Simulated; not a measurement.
**Al₂H (quartet): wave-function methods side by side at distance Al1–Al2 = 3.215 Å, cc-pVDZ**

How much of the correlation energy of Al₂H (quartet) does each wave-function method recover here?

Program: an electronic-structure code, Gaussian basis. Level of theory: cc-pVDZ, core rule «outside noble gas», up to 10 orbitals frozen. These are calculated values, not measurements.

Plan: UHF; CCSD(T) on ROHF; CCSD(T) on UHF; BCCD(T) on ROHF; CISD; CCSDT(Q) on ROHF; CCSDT(Q) on UHF; CCSDTQ on ROHF; CCSDTQ on UHF; CASSCF and MRCISD+Q, 5 electrons in 5 orbitals; CASSCF and NEVPT2, 5 electrons in 5 orbitals; CASSCF and MRCISD+Q, 7 electrons in 9 orbitals; CASSCF and NEVPT2, 7 electrons in 9 orbitals; Full CI.

8 further runs of the same task are left out: 8 for a known fault of the program.

## (1) The system

The geometry derives from a PBE0/def2-TZVP stationary point (not a proven minimum). One bond is set to the value named and the two fragments are kept rigid.

3 atoms, charge 0, spin multiplicity 4.

Atoms are counted from 1 here; the program's logs count them from 0.

Bond lengths: Al1–H3 1.583 Å.

In the tables R marks a restricted open-shell determinant and U an unrestricted one; 'pair' is the active space of 5 electrons in 5 orbitals; 'valence' is the active space of 7 electrons in 9 orbitals; energies count from the table's Hartree-Fock row.

## (2) UHF

in.yaml

```yaml
crystal:
  periodic: [false, false, false]
  atoms:
    - {symbol: Al, position_ang: [0.000000, 0.000000, 0.543918]}
    - {symbol: Al, position_ang: [0.000000, 0.000000, -2.671082]}
    - {symbol: H, position_ang: [0.000000, 0.000000, 2.127165]}
basis:
  gaussian: {orbitals: cc-pVDZ}
magnetization: {spin_polarized: true, initial_magnetization: 3}
hamiltonian: {xc: hf}
output: {orbitals: {seedname: orbitals}}
```

Launch:

```
$ dft run in.yaml --threads 1 --pin off --events-out ev --progress --plain --max-ram 4096MiB --backend cpu
```

The program printed:

```text
Functional definition: HF
  name "HF"
  cite "Fock, Z. Phys. 61, 126 (1930) doi:10.1007/BF01340294"
  parent pbe
  exchange = exact_x
  correlation = 0
406 factors; integrals over basis functions are off by at most 1.1e-3 eV
mean field evaluation 1: about -13177.2764 eV, gradient 5.7e0 eV
mean field evaluation 2: about -13177.2794 eV, gradient 5.7e0 eV
mean field evaluation 4: about -13178.1210 eV, gradient 1.3e0 eV
mean field evaluation 8: about -13178.2032 eV, gradient 2.0e-1 eV
mean field evaluation 16: about -13178.2067 eV, gradient 1.7e-3 eV
mean field evaluation 32: about -13175.4601 eV, gradient 8.9e0 eV
mean field evaluation 64: about -13173.5286 eV, gradient 1.1e1 eV
mean field evaluation 96: about -13175.7434 eV, gradient 5.8e0 eV
mean field evaluation 128: about -13177.4804 eV, gradient 6.9e-1 eV
mean field evaluation 160: about -13169.9355 eV, gradient 5.7e0 eV
mean field -13178.37939849 eV, -484.2965102682 hartree, gradient 1.5e-5 eV, S^2 3.799639; 8 other end points of the search recorded, 0 dependent functions left out
reference -13178.37939849 eV, -484.2965102682 hartree; 15, 12 occupied and 26, 29 virtual orbitals, 406 factors
Total energy: -13178.37939849 eV, -484.2965102682 hartree
```

Run time: 1.2 s. Hardware: 1 thread of AMD EPYC 7R13, shared host.

From the report: ⟨S²⟩ of the determinant 3.800 (pure quartet: 3.75).

## (3) CCSD(T) on ROHF

Edit in.yaml of step 2 so:

```diff
@@ -8,4 +8,4 @@
   gaussian: {orbitals: cc-pVDZ}
-magnetization: {spin_polarized: true, initial_magnetization: 3}
-hamiltonian: {xc: hf}
-output: {orbitals: {seedname: orbitals}}
+magnetization: {spin_polarized: false, initial_magnetization: 3}
+correlation: {method: ccsd_t, electrons: outside_noble_gas}
+output: {forces: true}
```

Same command.

The program printed (excerpt; [...] marks lines left out):

```text
Functional definition: HF
  name "HF"
  cite "Fock, Z. Phys. 61, 126 (1930) doi:10.1007/BF01340294"
  parent pbe
[...]
406 factors; integrals over basis functions are off by at most 1.1e-3 eV
[...]
mean field -13178.25657699 eV, -484.2919966611 hartree, gradient 7.2e-6 eV, S^2 3.750000; 23 other end points of the search recorded, 0 dependent functions left out
[...]
determinant -13178.25657699 eV, -484.2919966611 hartree, with singles and doubles -13181.39205262 eV, -484.4072232654 hartree
determinant -13178.16940309 eV, -484.2887930796 hartree, with singles and doubles -13181.41410795 eV, -484.4080337838 hartree
determinant -13177.76553192 eV, -484.2739510879 hartree, with singles and doubles -13181.07871132 eV, -484.3957081849 hartree
determinant -13177.69326878 eV, -484.2712954664 hartree, with singles and doubles -13180.65169114 eV, -484.3800154830 hartree
[...]
10 core orbitals not correlated: weight in the atoms' cores, before any rotation towards them, 1.000 or more for the frozen orbitals, at most 0.000 for the correlated occupied ones
reference -13178.16940309 eV, -484.2887930796 hartree; 5, 2 occupied and 26, 29 virtual orbitals, 406 factors
second order -2.30070116 eV of doubles, -0.01544533 eV of singles
cycle   1  -3.24619233 eV  change   -1.9e-6 eV  update   1.6e-6
[...]
cycle   3  -3.24619376 eV  change   -5.4e-7 eV  update   5.9e-7
perturbative correction -0.17791167 eV, -0.0065381333 hartree
[...]
Total energy: -13181.59350852 eV, -484.4146266332 hartree
Atom 0 at     0.000000     0.000000     0.543918 Å, force    -0.000000     0.000000    -1.675179 eV/Å
Atom 1 at     0.000000     0.000000    -2.671082 Å, force     0.000000     0.000000     1.508595 eV/Å
Atom 2 at     0.000000     0.000000     2.127165 Å, force     0.000000     0.000000     0.166584 eV/Å
Dipole moment:     0.000000    -0.000000    -0.233403 e Å
```

Wall time 8.5 s (1 thread of AMD EPYC 7R13, shared host).

From the report: correlation -3.4241 eV; T1 0.061; largest double amplitude 0.19.

## (4) CCSD(T) on UHF

Edit in.yaml of step 3 so:

```diff
@@ -8,3 +8,3 @@
   gaussian: {orbitals: cc-pVDZ}
-magnetization: {spin_polarized: false, initial_magnetization: 3}
+magnetization: {spin_polarized: true, initial_magnetization: 3}
 correlation: {method: ccsd_t, electrons: outside_noble_gas}
```

Launched as before.

The program printed (excerpt; [...] marks lines left out):

```text
Functional definition: HF
  name "HF"
  cite "Fock, Z. Phys. 61, 126 (1930) doi:10.1007/BF01340294"
  parent pbe
[...]
406 factors; integrals over basis functions are off by at most 1.1e-3 eV
[...]
mean field -13178.37939849 eV, -484.2965102682 hartree, gradient 2.7e-6 eV, S^2 3.799639; 17 other end points of the search recorded, 0 dependent functions left out
determinant -13178.37939849 eV, -484.2965102682 hartree, with singles and doubles -13181.37997535 eV, -484.4067794337 hartree
determinant -13178.20667827 eV, -484.2901629171 hartree, with singles and doubles -13181.41528243 eV, -484.4080769450 hartree
determinant -13177.93297551 eV, -484.2801045263 hartree, with singles and doubles -13180.65329584 eV, -484.3800744546 hartree
determinant -13177.80091184 eV, -484.2752512760 hartree, with singles and doubles -13181.08758546 eV, -484.3960343034 hartree
[...]
10 core orbitals not correlated: weight in the atoms' cores, before any rotation towards them, 1.000 or more for the frozen orbitals, at most 0.000 for the correlated occupied ones
reference -13178.20667827 eV, -484.2901629171 hartree; 5, 2 occupied and 26, 29 virtual orbitals, 406 factors
second order -2.29822733 eV of doubles, -0.00000000 eV of singles
cycle   1  -3.20983837 eV  change   -7.8e-7 eV  update   2.5e-6
[...]
cycle   4  -3.20984020 eV  change   -2.3e-7 eV  update   3.4e-7
perturbative correction -0.17673421 eV, -0.0064948626 hartree
[...]
Total energy: -13181.59325268 eV, -484.4146172312 hartree
Atom 0 at     0.000000     0.000000     0.543918 Å, force    -0.000000     0.000000    -1.672775 eV/Å
Atom 1 at     0.000000     0.000000    -2.671082 Å, force     0.000000    -0.000000     1.507260 eV/Å
Atom 2 at     0.000000     0.000000     2.127165 Å, force     0.000000     0.000000     0.165514 eV/Å
Dipole moment:     0.000000    -0.000000    -0.235219 e Å
```

Wall time 8 s (1 thread of AMD EPYC 7R13, shared host).

From the report: ⟨S²⟩ of the determinant 3.764 (pure quartet: 3.75); correlation -3.3866 eV; T1 0.053; largest double amplitude 0.19.

## (5) BCCD(T) on ROHF

Edit in.yaml of step 4 so:

```diff
@@ -8,4 +8,3 @@
   gaussian: {orbitals: cc-pVDZ}
-magnetization: {spin_polarized: true, initial_magnetization: 3}
-correlation: {method: ccsd_t, electrons: outside_noble_gas}
-output: {forces: true}
+magnetization: {spin_polarized: false, initial_magnetization: 3}
+correlation: {method: bccd_t, electrons: outside_noble_gas}
```

Launched as before.

The program printed (excerpt; [...] marks lines left out):

```text
Functional definition: HF
  name "HF"
  cite "Fock, Z. Phys. 61, 126 (1930) doi:10.1007/BF01340294"
  parent pbe
[...]
406 factors; integrals over basis functions are off by at most 1.1e-3 eV
[...]
mean field -13178.25657699 eV, -484.2919966611 hartree, gradient 7.2e-6 eV, S^2 3.750000; 23 other end points of the search recorded, 0 dependent functions left out
[...]
determinant -13178.25657699 eV, -484.2919966611 hartree, with singles and doubles -13181.39205262 eV, -484.4072232654 hartree
determinant -13178.16940309 eV, -484.2887930796 hartree, with singles and doubles -13181.41410795 eV, -484.4080337838 hartree
determinant -13177.76553192 eV, -484.2739510879 hartree, with singles and doubles -13181.07871132 eV, -484.3957081849 hartree
determinant -13177.69326878 eV, -484.2712954664 hartree, with singles and doubles -13180.65169114 eV, -484.3800154830 hartree
[...]
determinant -13178.16940309 eV, -484.2887930796 hartree, with singles and doubles -13181.41559355 eV, -484.4080883785 hartree
determinant -13177.76553192 eV, -484.2739510879 hartree, with singles and doubles -13181.27137906 eV, -484.4027885939 hartree
determinant -13177.64822153 eV, -484.2696400106 hartree, with singles and doubles -13181.31868615 eV, -484.4045270974 hartree
[...]
10 core orbitals not correlated: weight in the atoms' cores, before any rotation towards them, 1.000 or more for the frozen orbitals, at most 0.000 for the correlated occupied ones
reference -13178.16940309 eV, -484.2887930796 hartree; 5, 2 occupied and 26, 29 virtual orbitals, 406 factors
second order -2.30070116 eV of doubles, -0.01544533 eV of singles
cycle   1  -3.24347609 eV  change    2.7e-3 eV  update   3.1e-2
[...]
cycle  13  -3.22413154 eV  change    1.5e-6 eV  update   4.5e-6
perturbative correction -0.19359744 eV, -0.0071145747 hartree
Total energy: -13181.58713207 eV, -484.4143923031 hartree
```

Run time: 6.5 s. Hardware: 1 thread of AMD EPYC 7R13, shared host.

From the report: correlation -3.4177 eV; largest double amplitude 0.18.

## (6) CISD

Edit in.yaml of step 5 so:

```diff
@@ -9,2 +9,2 @@
 magnetization: {spin_polarized: false, initial_magnetization: 3}
-correlation: {method: bccd_t, electrons: outside_noble_gas}
+correlation: {active_space: {ras: {orbitals: [2, 3, 26], electrons: 7, max_holes: 2, max_particles: 2}, fixed_orbitals: true}}
```

Launched as before.

The program printed (excerpt; [...] marks lines left out):

```text
Functional definition: HF
  name "HF"
  cite "Fock, Z. Phys. 61, 126 (1930) doi:10.1007/BF01340294"
  parent pbe
[...]
406 factors; integrals over basis functions are off by at most 1.1e-3 eV
[...]
mean field -13178.25657699 eV, -484.2919966611 hartree, gradient 7.2e-6 eV, S^2 3.750000; 17 other end points of the search recorded, 0 dependent functions left out
reference -13178.25657699 eV, -484.2919966611 hartree; 15, 12 occupied and 26, 29 virtual orbitals, 406 factors
state -13181.19949675 eV, -484.4001469677 hartree
Total energy: -13181.19949675 eV, -484.4001469677 hartree
```

It took 2.6 s on 1 thread of AMD EPYC 7R13, shared host.

From the report: 10,048 determinants.

## (7) CCSDT(Q) on ROHF

Edit in.yaml of step 6 so:

```diff
@@ -9,2 +9,2 @@
 magnetization: {spin_polarized: false, initial_magnetization: 3}
-correlation: {active_space: {ras: {orbitals: [2, 3, 26], electrons: 7, max_holes: 2, max_particles: 2}, fixed_orbitals: true}}
+correlation: {method: ccsdt_q, electrons: outside_noble_gas}
```

Launched as before.

The program printed (excerpt; [...] marks lines left out):

```text
Functional definition: HF
  name "HF"
  cite "Fock, Z. Phys. 61, 126 (1930) doi:10.1007/BF01340294"
  parent pbe
[...]
744 factors; integrals over basis functions are off by at most 1.3e-7 eV
[...]
mean field -13178.25661604 eV, -484.2919980961 hartree, gradient 7.5e-6 eV, S^2 3.750000; 23 other end points of the search recorded, 0 dependent functions left out
[...]
determinant -13178.25661604 eV, -484.2919980961 hartree, with singles and doubles -13181.39208194 eV, -484.4072243429 hartree
determinant -13178.16944898 eV, -484.2887947658 hartree, with singles and doubles -13181.41413682 eV, -484.4080348449 hartree
determinant -13177.76555610 eV, -484.2739519764 hartree, with singles and doubles -13181.07872126 eV, -484.3957085503 hartree
determinant -13177.69330669 eV, -484.2712968596 hartree, with singles and doubles -13180.65172431 eV, -484.3800167018 hartree
[...]
determinant -13178.16944898 eV, -484.2887947658 hartree, with singles and doubles -13181.41562252 eV, -484.4080894432 hartree
determinant -13177.76555610 eV, -484.2739519764 hartree, with singles and doubles -13181.27140603 eV, -484.4027895848 hartree
determinant -13177.64824940 eV, -484.2696410346 hartree, with singles and doubles -13181.31871552 eV, -484.4045281767 hartree
[...]
10 core orbitals not correlated: weight in the atoms' cores, before any rotation towards them, 1.000 or more for the frozen orbitals, at most 0.000 for the correlated occupied ones
reference -13178.16944898 eV, -484.2887947658 hartree; 5, 2 occupied and 26, 29 virtual orbitals, 744 factors
second order -2.30069962 eV of doubles, -0.01544509 eV of singles
cycle   1  -2.87088983 eV  change   -5.5e-1 eV  update   1.1e-1
[...]
cycle  23  -3.49658117 eV  change    2.9e-7 eV  update   5.0e-7
perturbative correction -0.01669068 eV, -0.0006133713 hartree
Total energy: -13181.68272083 eV, -484.4179051251 hartree
```

Run time: 14 s. Hardware: 1 thread of AMD EPYC 7R13, shared host.

From the report: correlation -3.5133 eV; T1 0.070; largest double amplitude 0.25.

## (8) CCSDT(Q) on UHF

Edit in.yaml of step 7 so:

```diff
@@ -8,3 +8,3 @@
   gaussian: {orbitals: cc-pVDZ}
-magnetization: {spin_polarized: false, initial_magnetization: 3}
+magnetization: {spin_polarized: true, initial_magnetization: 3}
 correlation: {method: ccsdt_q, electrons: outside_noble_gas}
```

The command is unchanged.

The program printed (excerpt; [...] marks lines left out):

```text
Functional definition: HF
  name "HF"
  cite "Fock, Z. Phys. 61, 126 (1930) doi:10.1007/BF01340294"
  parent pbe
[...]
744 factors; integrals over basis functions are off by at most 1.3e-7 eV
[...]
mean field -13178.37943504 eV, -484.2965116113 hartree, gradient 2.7e-6 eV, S^2 3.799638; 19 other end points of the search recorded, 0 dependent functions left out
determinant -13178.37943504 eV, -484.2965116113 hartree, with singles and doubles -13181.38000496 eV, -484.4067805218 hartree
determinant -13178.20672302 eV, -484.2901645617 hartree, with singles and doubles -13181.41531065 eV, -484.4080779823 hartree
determinant -13177.93301346 eV, -484.2801059210 hartree, with singles and doubles -13180.65332864 eV, -484.3800756599 hartree
determinant -13177.80093607 eV, -484.2752521664 hartree, with singles and doubles -13181.08759787 eV, -484.3960347598 hartree
[...]
determinant -13178.20672302 eV, -484.2901645617 hartree, with singles and doubles -13181.41654386 eV, -484.4081233018 hartree
determinant -13177.80093607 eV, -484.2752521664 hartree, with singles and doubles -13181.28437698 eV, -484.4032662584 hartree
determinant -13177.78519492 eV, -484.2746736897 hartree, with singles and doubles -13181.31954574 eV, -484.4045586867 hartree
10 core orbitals not correlated: weight in the atoms' cores, before any rotation towards them, 1.000 or more for the frozen orbitals, at most 0.000 for the correlated occupied ones
reference -13178.20672302 eV, -484.2901645617 hartree; 5, 2 occupied and 26, 29 virtual orbitals, 744 factors
second order -2.29822629 eV of doubles, -0.00000000 eV of singles
cycle   1  -2.85059783 eV  change   -5.5e-1 eV  update   1.1e-1
[...]
cycle  23  -3.45911774 eV  change    2.0e-7 eV  update   6.0e-7
perturbative correction -0.01782978 eV, -0.0006552322 hartree
Total energy: -13181.68367054 eV, -484.4179400263 hartree
```

Wall time 16 s (1 thread of AMD EPYC 7R13, shared host).

From the report: ⟨S²⟩ of the determinant 3.764 (pure quartet: 3.75); correlation -3.4769 eV; T1 0.061; largest double amplitude 0.25.

## (9) CCSDTQ on ROHF

Edit in.yaml of step 8 so:

```diff
@@ -8,3 +8,3 @@
   gaussian: {orbitals: cc-pVDZ}
-magnetization: {spin_polarized: true, initial_magnetization: 3}
-correlation: {method: ccsdt_q, electrons: outside_noble_gas}
+magnetization: {spin_polarized: false, initial_magnetization: 3}
+correlation: {method: ccsdtq, electrons: outside_noble_gas}
```

Launch:

```
$ dft run in.yaml --threads 2 --pin off --events-out ev --progress --plain --max-ram 24576MiB --backend cuda --devices 0, --max-vram 18GiB
```

The program printed (excerpt; [...] marks lines left out):

```text
Functional definition: HF
  name "HF"
  cite "Fock, Z. Phys. 61, 126 (1930) doi:10.1007/BF01340294"
  parent pbe
[...]
744 factors; integrals over basis functions are off by at most 1.3e-7 eV
[...]
mean field -13178.25661604 eV, -484.2919980961 hartree, gradient 7.5e-6 eV, S^2 3.750000; 23 other end points of the search recorded, 0 dependent functions left out
[...]
determinant -13178.25661604 eV, -484.2919980961 hartree, with singles and doubles -13181.39207968 eV, -484.4072242599 hartree
determinant -13178.16944898 eV, -484.2887947658 hartree, with singles and doubles -13181.41413555 eV, -484.4080347980 hartree
determinant -13177.76555610 eV, -484.2739519764 hartree, with singles and doubles -13181.07872090 eV, -484.3957085371 hartree
determinant -13177.69330669 eV, -484.2712968596 hartree, with singles and doubles -13180.65172294 eV, -484.3800166515 hartree
[...]
determinant -13178.25661604 eV, -484.2919980961 hartree, with singles and doubles -13181.40451233 eV, -484.4076811511 hartree
determinant -13178.16944898 eV, -484.2887947658 hartree, with singles and doubles -13181.41562087 eV, -484.4080893826 hartree
determinant -13177.76555610 eV, -484.2739519764 hartree, with singles and doubles -13181.27140110 eV, -484.4027894037 hartree
determinant -13177.64824940 eV, -484.2696410346 hartree, with singles and doubles -13181.31871151 eV, -484.4045280291 hartree
[...]
10 core orbitals not correlated: weight in the atoms' cores, before any rotation towards them, 1.000 or more for the frozen orbitals, at most 0.000 for the correlated occupied ones
reference -13178.16944898 eV, -484.2887947658 hartree; 5, 2 occupied and 26, 29 virtual orbitals, 744 factors
second order -2.30069962 eV of doubles, -0.01544509 eV of singles
cycle   1  -2.87089096 eV  change   -5.5e-1 eV  update   1.1e-1
[...]
cycle  28  -3.51598515 eV  change   -1.6e-7 eV  update   3.9e-7
Total energy: -13181.68543413 eV, -484.4180048368 hartree
```

Run time: 25 s. Hardware: 1 × H100 (card shared with other runs) with 2 threads of AMD EPYC 7R13, shared host; peak host memory 0.87 GiB.

From the report: correlation -3.5160 eV; T1 0.071; largest double amplitude 0.25.

## (10) CCSDTQ on UHF

Edit in.yaml of step 9 so:

```diff
@@ -8,3 +8,3 @@
   gaussian: {orbitals: cc-pVDZ}
-magnetization: {spin_polarized: false, initial_magnetization: 3}
+magnetization: {spin_polarized: true, initial_magnetization: 3}
 correlation: {method: ccsdtq, electrons: outside_noble_gas}
```

The command is unchanged.

The program printed (excerpt; [...] marks lines left out):

```text
Functional definition: HF
  name "HF"
  cite "Fock, Z. Phys. 61, 126 (1930) doi:10.1007/BF01340294"
  parent pbe
[...]
744 factors; integrals over basis functions are off by at most 1.3e-7 eV
[...]
mean field -13178.37943504 eV, -484.2965116113 hartree, gradient 2.7e-6 eV, S^2 3.799638; 19 other end points of the search recorded, 0 dependent functions left out
determinant -13178.37943504 eV, -484.2965116113 hartree, with singles and doubles -13181.38000349 eV, -484.4067804679 hartree
determinant -13178.20672302 eV, -484.2901645617 hartree, with singles and doubles -13181.41530979 eV, -484.4080779504 hartree
determinant -13177.93301346 eV, -484.2801059210 hartree, with singles and doubles -13180.65332756 eV, -484.3800756203 hartree
determinant -13177.80093607 eV, -484.2752521664 hartree, with singles and doubles -13181.08759853 eV, -484.3960347839 hartree
[...]
determinant -13178.37943504 eV, -484.2965116113 hartree, with singles and doubles -13181.39294254 eV, -484.4072559695 hartree
determinant -13178.20672302 eV, -484.2901645617 hartree, with singles and doubles -13181.41654238 eV, -484.4081232474 hartree
determinant -13177.80093607 eV, -484.2752521664 hartree, with singles and doubles -13181.28437323 eV, -484.4032661209 hartree
determinant -13177.78519492 eV, -484.2746736897 hartree, with singles and doubles -13181.31954196 eV, -484.4045585477 hartree
10 core orbitals not correlated: weight in the atoms' cores, before any rotation towards them, 1.000 or more for the frozen orbitals, at most 0.000 for the correlated occupied ones
reference -13178.20672302 eV, -484.2901645617 hartree; 5, 2 occupied and 26, 29 virtual orbitals, 744 factors
second order -2.29822629 eV of doubles, -0.00000000 eV of singles
cycle   1  -2.85059893 eV  change   -5.5e-1 eV  update   1.1e-1
[...]
cycle  28  -3.47888577 eV  change   -1.9e-7 eV  update   2.6e-7
Total energy: -13181.68560879 eV, -484.4180112556 hartree
```

Run time: 35 s. Hardware: 1 × H100 (card shared with other runs) with 2 threads of AMD EPYC 7R13, shared host; peak host memory 0.87 GiB.

From the report: ⟨S²⟩ of the determinant 3.764 (pure quartet: 3.75); correlation -3.4789 eV; T1 0.061; largest double amplitude 0.25.

(Continued in part 2 of 2.)
